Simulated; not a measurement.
VN (rock salt, Fm-3m), r²SCAN in a plane-wave PAW code, all energies at zero smearing, with the estimated change up to a 700 eV cutoff added, with one set of potentials and settings (totals compare only within such a set). Cell of 2 atoms (1 V, 1 N): -3304.188 eV.

```csv
element,reference phase,E (eV/atom)
V,"Im-3m, 1 atoms in the cell",-2917.0669
N,"Pa-3, 8 atoms in the cell",-384.8315
```

Formation energy per atom, worked out: (-3304.188 − 1×(-2917.0669) − 1×(-384.8315))/2 = -1.145 eV/atom (-110 kJ per mol of atoms), at 0 K, without zero-point energy or fitted corrections.

Measured, for comparison: ΔH_f (eV/atom) -1.13 [room temperature; 298 K; as given in Rico Friedrich, Stefano Curtarolo, The Journal of Chemical Physics (2024), arXiv:2310.18187] against -1.14. The calculation is for a static lattice.

The r²SCAN relaxation kept the symmetry of its start. Spin order of the final state: ferromagnetic, the only order run, not a proven ground state. The cell computed holds one magnetic atom, so no antiferromagnetic order was within reach. Other orbital occupations within this spin state were not tried. No Hubbard U is applied. The references are the lowest solids computed at this level, not always the standard phases (solids in place of the gases).

Potentials: the later of the program's two PAW sets.
